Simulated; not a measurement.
# ZnCu2SnSe4, first-principles data

ZnCu2SnSe4:
```xyz
8
Lattice="-2.8677 2.8677 5.7105 2.8677 -2.8677 5.7105 2.8677 2.8677 -5.7105" Properties=species:S:1:pos:R:3 pbc="T T T"
Cu     0.0000     0.0000     0.0000
Cu     0.0000     2.8677     2.8552
Zn     2.8677     0.0000     2.8552
Sn     0.0000     0.0000     5.7105
Se     1.4681     1.4969     4.2398
Se     1.3996     1.3708    -1.4707
Se     1.4969    -1.4681     7.1811
Se     1.3708     4.3357     1.4707
```

Space group I-4 (No. 82); conventional cell a = 5.7353 Å, b = 5.7353 Å, c = 11.4209 Å, α = 90.00°, β = 90.00°, γ = 90.00°.

Method: the unnamed program at the HSE06 level (PAW). The cell and atoms are relaxed at this level. Other levels are named where they apply.

**Cell and energy**

- Volume per atom: 23.48 Å³
- Density: 5.54 g/cm³

**Electronic structure**

* **Band gap**: 0.87 eV (direct)
* **Valence-band maximum**: at Γ
* **Conduction-band minimum**: at Γ

**Mechanics**

Bulk modulus (Birch–Murnaghan fit): 59.3 GPa
Pressure derivative B′: 4.9

**Charges**

Bader charges: Cu +0.39, Zn +0.83, Sn +1.28, Se -0.72 e

Measured values beside these (the calculation is for a static lattice, so differences also hold thermal and zero-point effects unless the basis says static lattice):

```tsv
quantity	measured	HSE06	basis and source
c (Å)	11.360	11.421	temperature not stated; as given in Sergiy Zamulko, Kristian Berland, Clas Persson, physica status solidi (a) (2018), arXiv:1806.03524
```

Symmetry was held in the HSE06 relaxation. No spin polarisation was allowed. The hybrid was solved on a coarse mesh, the path and, where they were found, the r²SCAN edge points; its band edges are the extreme levels among these. Spin–orbit coupling is left out wherever it is not named.

Potentials: the later of the program's two PAW sets.
